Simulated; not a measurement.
**PH2+ (singlet): correlated methods under varied settings at distance P1–H3 = 3.937 Å**

Aim: run PH2+ (singlet) at one geometry under a spread of methods and options, and see what each costs and gives.

Computed with an electronic-structure code, Gaussian basis. Level: the settings change from run to run.

9 further runs of the same task are left out: 9 that didn't finish. Runs told in other sessions of the task aren't counted.

## Step 1: The geometry

The geometry derives from a PBE0/def2-TZVP stationary point (not a proven minimum). One bond is set to the value named and the two fragments are kept rigid.

3 atoms, charge 1, spin multiplicity 1.

Atoms are counted from 1 here; the program's logs count them from 0.

Bond lengths: P1–H2 1.429 Å.

## Step 2: CASSCF(10,7)/6-31G*

The input, in.yaml:

```yaml
crystal:
  periodic: [false, false, false]
  atoms:
    - {symbol: P, position_ang: [0.000000, -0.114190, -0.054982]}
    - {symbol: H, position_ang: [0.000000, 0.881205, -1.080538]}
    - {symbol: H, position_ang: [0.000000, 2.627831, 2.770135]}
basis:
  gaussian: {orbitals: "6-31G*"}
total_charge: 1
hamiltonian: {pseudopotentials: {relativity: none}}
correlation: {active_space: {window: {electrons: 10, orbitals: 7}, states: [{multiplicity: 1, weights: [1, 1]}], root: 0}}
```

The run is started by

```
dft run in.yaml --threads 1 --pin off --events-out ev --progress --plain --max-ram 2393MiB
```

Standard output:

```text
Functional definition: HF
  name "HF"
  cite "Fock, Z. Phys. 61, 126 (1930) doi:10.1007/BF01340294"
  parent pbe
  exchange = exact_x
  correlation = 0
364 factors; integrals over basis functions are off by at most 1.6e-7 eV
mean field evaluation 1: about -9284.2156 eV, gradient 1.1e1 eV
mean field evaluation 2: about -9284.2179 eV, gradient 1.1e1 eV
mean field evaluation 4: about -9286.2161 eV, gradient 2.7e0 eV
mean field evaluation 8: about -9286.3125 eV, gradient 1.4e-1 eV
mean field evaluation 16: about -9286.0605 eV, gradient 1.8e0 eV
mean field evaluation 32: about -9286.2796 eV, gradient 7.6e-1 eV
mean field -9286.31135852 eV, -341.2656479376 hartree, gradient 9.0e-7 eV, S^2 0.000000; 3 other end points of the search recorded, 0 dependent functions left out
reference -9286.31135852 eV, -341.2656479376 hartree; 8, 8 occupied and 15, 15 virtual orbitals, 364 factors
state -9290.41827131 eV, -341.4165741991 hartree
state -9290.40775599 eV, -341.4161877682 hartree
Total energy: -9290.41827131 eV, -341.4165741991 hartree
```

Wall time 0.51 s (1 thread of Arm Neoverse V2, shared host).

From the report: 441 determinants; active occupations (of the averaged states) 2.00, 2.00, 2.00, 1.96, 1.01, 0.52, 0.51.

## Step 3: CASSCF(2,2)/def2-mTZVP

The input, in.yaml:

```yaml
crystal:
  periodic: [false, false, false]
  atoms:
    - {symbol: P, position_ang: [0.000000, -0.114190, -0.054982]}
    - {symbol: H, position_ang: [0.000000, 0.881205, -1.080538]}
    - {symbol: H, position_ang: [0.000000, 2.627831, 2.770135]}
basis:
  gaussian: {orbitals: def2-mTZVP, fitting: {mean_field: def2-universal-jkfit}}
total_charge: 1
correlation: {active_space: {window: {electrons: 2, orbitals: 2}}}
```

Same command.

Standard output:

```text
Functional definition: HF
  name "HF"
  cite "Fock, Z. Phys. 61, 126 (1930) doi:10.1007/BF01340294"
  parent pbe
  exchange = exact_x
  correlation = 0
164 factors; integrals over basis functions are off by at most 1.4e0 eV
mean field evaluation 1: about -9284.7959 eV, gradient 1.2e1 eV
mean field evaluation 2: about -9277.2813 eV, gradient 3.2e1 eV
mean field evaluation 4: about -9286.8500 eV, gradient 3.1e0 eV
mean field evaluation 8: about -9286.9053 eV, gradient 2.0e-1 eV
mean field evaluation 16: about -9286.0844 eV, gradient 6.5e0 eV
mean field -9286.90552249 eV, -341.2874830610 hartree, gradient 7.5e-7 eV, S^2 0.000000; 3 other end points of the search recorded, 0 dependent functions left out
reference -9286.90552249 eV, -341.2874830610 hartree; 8, 8 occupied and 20, 20 virtual orbitals, 164 factors
state -9290.63484895 eV, -341.4245332804 hartree
Total energy: -9290.63484895 eV, -341.4245332804 hartree
```

Run time: 0.18 s. Hardware: 1 thread of Arm Neoverse V2, shared host.

From the report: 4 determinants; active occupations 1.12, 0.88.

## Step 4: BCCD on RHF/cc-pVDZ

The input, in.yaml:

```yaml
crystal:
  periodic: [false, false, false]
  atoms:
    - {symbol: P, position_ang: [0.000000, -0.114190, -0.054982]}
    - {symbol: H, position_ang: [0.000000, 0.881205, -1.080538]}
    - {symbol: H, position_ang: [0.000000, 2.627831, 2.770135]}
basis:
  gaussian: {orbitals: cc-pVDZ}
total_charge: 1
magnetization: {spin_polarized: false}
correlation: {method: bccd, electrons: outside_noble_gas}
```

The command is unchanged.

Standard output:

```text
Functional definition: HF
  name "HF"
  cite "Fock, Z. Phys. 61, 126 (1930) doi:10.1007/BF01340294"
  parent pbe
  exchange = exact_x
  correlation = 0
281 factors; integrals over basis functions are off by at most 6.5e-4 eV
mean field evaluation 1: about -9284.8496 eV, gradient 1.1e1 eV
mean field evaluation 2: about -9284.8507 eV, gradient 1.1e1 eV
mean field evaluation 4: about -9286.8657 eV, gradient 2.6e0 eV
mean field evaluation 8: about -9286.9395 eV, gradient 9.4e-2 eV
mean field evaluation 16: about -9286.8647 eV, gradient 2.6e0 eV
mean field evaluation 32: about -9284.7365 eV, gradient 1.4e0 eV
mean field evaluation 64: about -9284.7799 eV, gradient 1.2e-1 eV
mean field -9286.93857809 eV, -341.2886978319 hartree, gradient 2.0e-6 eV, S^2 0.000000; 4 other end points of the search recorded, 0 dependent functions left out; unrestricted orbitals would lower it
mean field evaluation 96: about -9290.7939 eV, gradient 1.0e-1 eV
determinant -9286.93857809 eV, -341.2886978319 hartree, with singles and doubles -9292.24762845 eV, -341.4838018338 hartree
determinant -9284.78044750 eV, -341.2093879955 hartree, with singles and doubles -9288.61463512 eV, -341.3502917915 hartree
mean field evaluation 128: about -9290.7398 eV, gradient 1.8e0 eV
mean field evaluation 160: about -9290.7671 eV, gradient 1.4e0 eV
mean field evaluation 192: about -9290.7947 eV, gradient 2.4e-2 eV
mean field evaluation 224: about -9290.7955 eV, gradient 2.4e-2 eV
unrestricted determinant -9290.79607084 eV, -341.4304580758 hartree, S^2 1.0158
5 core orbitals not correlated: weight in the atoms' cores, before any rotation towards them, 1.000 or more for the frozen orbitals, at most 0.000 for the correlated occupied ones
reference -9286.93857809 eV, -341.2886978319 hartree; 3, 3 occupied and 20, 20 virtual orbitals, 281 factors
second order -4.39758913 eV of doubles, -0.00000000 eV of singles
cycle   1  -3.87042521 eV  change    -1.2e0 eV  update   1.5e-1
cycle   2  -4.55306234 eV  change   -6.8e-1 eV  update   1.2e-1
cycle   3  -4.99139863 eV  change   -4.4e-1 eV  update   9.7e-2
cycle   4  -5.31195776 eV  change   -3.2e-1 eV  update   7.7e-2
cycle   5  -5.54440468 eV  change   -2.3e-1 eV  update   6.0e-2
cycle   6  -6.25513270 eV  change   -7.1e-1 eV  update   4.6e-2
cycle   7  -6.04449853 eV  change    2.1e-1 eV  update   8.7e-3
cycle   8  -6.11373225 eV  change   -6.9e-2 eV  update   1.6e-2
cycle   9  -6.13800176 eV  change   -2.4e-2 eV  update   7.3e-3
cycle  10  -6.19380537 eV  change   -5.6e-2 eV  update   5.0e-3
cycle  11  -6.17893006 eV  change    1.5e-2 eV  update   2.7e-3
cycle  12  -6.17595122 eV  change    3.0e-3 eV  update   6.1e-4
cycle  13  -6.17478654 eV  change    1.2e-3 eV  update   1.8e-4
cycle  14  -6.17504907 eV  change   -2.6e-4 eV  update   9.0e-5
cycle  15  -6.17514628 eV  change   -9.7e-5 eV  update   4.1e-5
cycle  16  -6.17513186 eV  change    1.4e-5 eV  update   1.4e-5
cycle  17  -6.17512364 eV  change    8.2e-6 eV  update   4.8e-6
cycle  18  -6.17512182 eV  change    1.8e-6 eV  update   1.8e-6
cycle  19  -6.17512179 eV  change    2.9e-8 eV  update   9.6e-7
cycle  20  -6.17511618 eV  change    5.6e-6 eV  update   9.8e-7
cycle  21  -6.17511118 eV  change    5.0e-6 eV  update   6.3e-7
cycle  22  -6.17510921 eV  change    2.0e-6 eV  update   2.4e-7
WARN: these amplitudes may be one of several solutions (largest doubles amplitude 0.79, level shift 7.47 eV)
Total energy: -9293.11368731 eV, -341.5156289098 hartree
```

Run time: 0.69 s. Hardware: 1 thread of Arm Neoverse V2, shared host.

From the report: correlation -6.1751 eV; largest double amplitude 0.79. The report flags that the cluster equations may have other roots.

## Step 5: NEVPT4(SD)(2,2)/STO-3G

The input, in.yaml:

```yaml
crystal:
  periodic: [false, false, false]
  atoms:
    - {symbol: P, position_ang: [0.000000, -0.114190, -0.054982]}
    - {symbol: H, position_ang: [0.000000, 0.881205, -1.080538]}
    - {symbol: H, position_ang: [0.000000, 2.627831, 2.770135]}
basis:
  gaussian: {orbitals: STO-3G}
total_charge: 1
correlation: {method: fic_nevpt4_sd, electrons: all, active_space: {window: {electrons: 2, orbitals: 2}, states: [{multiplicity: 1, weights: [1, 1, 1]}, {multiplicity: 3, weights: [1]}], root: 1}}
```

Launched as before.

Standard output:

```text
Functional definition: HF
  name "HF"
  cite "Fock, Z. Phys. 61, 126 (1930) doi:10.1007/BF01340294"
  parent pbe
  exchange = exact_x
  correlation = 0
158 factors; integrals over basis functions are off by at most 2.3e-8 eV
mean field evaluation 1: about -9179.8094 eV, gradient 6.8e0 eV
mean field evaluation 2: about -9179.8112 eV, gradient 6.9e0 eV
mean field evaluation 4: about -9181.3690 eV, gradient 7.4e0 eV
mean field evaluation 8: about -9182.0630 eV, gradient 6.4e0 eV
mean field evaluation 16: about -9181.5929 eV, gradient 6.8e0 eV
mean field evaluation 32: about -9181.6758 eV, gradient 4.9e0 eV
mean field -9182.43280290 eV, -337.4481814300 hartree, gradient 2.4e-6 eV, S^2 0.000000; 3 other end points of the search recorded, 0 dependent functions left out; unrestricted orbitals would lower it
reference -9182.43280290 eV, -337.4481814300 hartree; 8, 8 occupied and 3, 3 virtual orbitals, 158 factors
state -9184.62353802 eV, -337.5286894606 hartree
state -9180.92983814 eV, -337.3929484938 hartree
state -9179.37474603 eV, -337.3357999128 hartree
state -9184.62353802 eV, -337.5286894606 hartree; corrected -9191.09184193 eV, -337.7663952452 hartree
state -9180.92983814 eV, -337.3929484938 hartree; corrected -9193.08148275 eV, -337.8395131966 hartree
state -9179.37474603 eV, -337.3357999128 hartree; corrected -9181.19149603 eV, -337.4025642438 hartree
state -9185.37648060 eV, -337.5563595901 hartree
state -9185.37648060 eV, -337.5563595901 hartree; corrected -9189.49280425 eV, -337.7076316944 hartree
WARN: the results are in doubt because a perturber of the state at -9184.62353802 eV, -337.5286894606 hartree has the amplitude 0.51; its orbitals belong in the active space
WARN: the results are in doubt because a perturber of the state at -9180.92983814 eV, -337.3929484938 hartree has the amplitude 1.43; its orbitals belong in the active space
Total energy: -9193.08148275 eV, -337.8395131966 hartree
In doubt: a perturber of the state at -9184.62353802 eV, -337.5286894606 hartree has the amplitude 0.51; its orbitals belong in the active space
In doubt: a perturber of the state at -9180.92983814 eV, -337.3929484938 hartree has the amplitude 1.43; its orbitals belong in the active space
```

Wall time 0.24 s (1 thread of Arm Neoverse V2, shared host).

From the report: 2 determinants; active occupations (of the averaged states) 1.00, 1.00. Mind the lines of doubt at the end of the log.

## Step 6: HF/6-31++G**

The input, in.yaml:

```yaml
crystal:
  periodic: [false, false, false]
  atoms:
    - {symbol: P, position_ang: [0.000000, -0.114190, -0.054982]}
    - {symbol: H, position_ang: [0.000000, 0.881205, -1.080538]}
    - {symbol: H, position_ang: [0.000000, 2.627831, 2.770135]}
basis:
  gaussian: {orbitals: "6-31++G**"}
total_charge: 1
magnetization: {spin_polarized: true, initial_magnetization: 0}
hamiltonian: {xc: hf}
output: {forces: true, orbitals: {seedname: orbitals}}
```

The command is unchanged.

Standard output:

```text
Functional definition: HF
  name "HF"
  cite "Fock, Z. Phys. 61, 126 (1930) doi:10.1007/BF01340294"
  parent pbe
  exchange = exact_x
  correlation = 0
308 factors; integrals over basis functions are off by at most 7.4e-4 eV
mean field evaluation 1: about -9284.3648 eV, gradient 8.5e0 eV
mean field evaluation 2: about -9284.3677 eV, gradient 8.5e0 eV
mean field evaluation 4: about -9286.3851 eV, gradient 1.8e0 eV
mean field evaluation 8: about -9286.4665 eV, gradient 4.7e-2 eV
mean field evaluation 16: about -9286.6088 eV, gradient 9.3e-1 eV
mean field evaluation 32: about -9290.2661 eV, gradient 2.0e-2 eV
mean field evaluation 64: about -9290.2680 eV, gradient 1.0e-1 eV
mean field evaluation 96: about -9290.2658 eV, gradient 9.0e-2 eV
mean field evaluation 128: about -9283.6901 eV, gradient 1.4e1 eV
mean field evaluation 160: about -9290.2626 eV, gradient 4.0e-1 eV
mean field evaluation 192: about -9286.1673 eV, gradient 2.9e0 eV
mean field -9290.26879497 eV, -341.4110810446 hartree, gradient 1.5e-10 eV, S^2 1.011964; 5 other end points of the search recorded, 0 dependent functions left out
the calculation of the forces begins
reference -9290.26879497 eV, -341.4110810446 hartree; 8, 8 occupied and 27, 27 virtual orbitals, 308 factors
Total energy: -9290.26879497 eV, -341.4110810446 hartree
Atom 0 at     0.000000    -0.114190    -0.054982 Å, force     0.000000     0.337362    -0.321657 eV/Å
Atom 1 at     0.000000     0.881205    -1.080538 Å, force    -0.000000    -0.323183     0.338141 eV/Å
Atom 2 at     0.000000     2.627831     2.770135 Å, force    -0.000000    -0.014179    -0.016484 eV/Å
Dipole moment:     0.000000    -0.018920    -0.276768 e Å
```

Wall time 0.48 s (1 thread of Arm Neoverse V2, shared host).

From the report: ⟨S²⟩ of the determinant 1.012 (pure singlet: 0.00). The determinant of HF (⟨S²⟩ 1.01) is far from a pure spin state, so its energy mixes those of several spin states; that is harmless only where they are near-degenerate.

(Part 1 of 2 ends here.)
